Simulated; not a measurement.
In HSE06 (plane waves, PAW), HgTe in the zinc blende structure (F-43m) relaxes to a = 6.567 Å. Te has 4 nearest neighbours from 2.84 Å (tetrahedral); Hg has 4 nearest neighbours from 2.84 Å (tetrahedral).

Electronic character: no gap, with almost no states at the Fermi level (zero-gap or semimetallic).

An equation-of-state fit gives a bulk modulus of 40.2 GPa. Bader charges are Te -0.21, Hg +0.21 e.

Measured, for comparison: a (Å) 6.460 [room temperature; as given in R. J. Cava, Huiwen Ji, M. K. Fuccillo et al., Journal of Materials Chemistry C (2013), arXiv:1302.1059] against 6.567; B₀ (GPa) 42.3 [temperature not stated; as given in Cormac Toher, Corey Oses, Jose J. Plata et al., Physical Review Materials (2017), arXiv:1611.05714] against 40.2. The calculation is for a static lattice.

The cell was relaxed with HSE06 under the symmetry of its start. The hybrid run found no gap, on a coarse k-mesh. Spin–orbit coupling is left out wherever it is not named.

Potentials: the later of the program's two PAW sets.
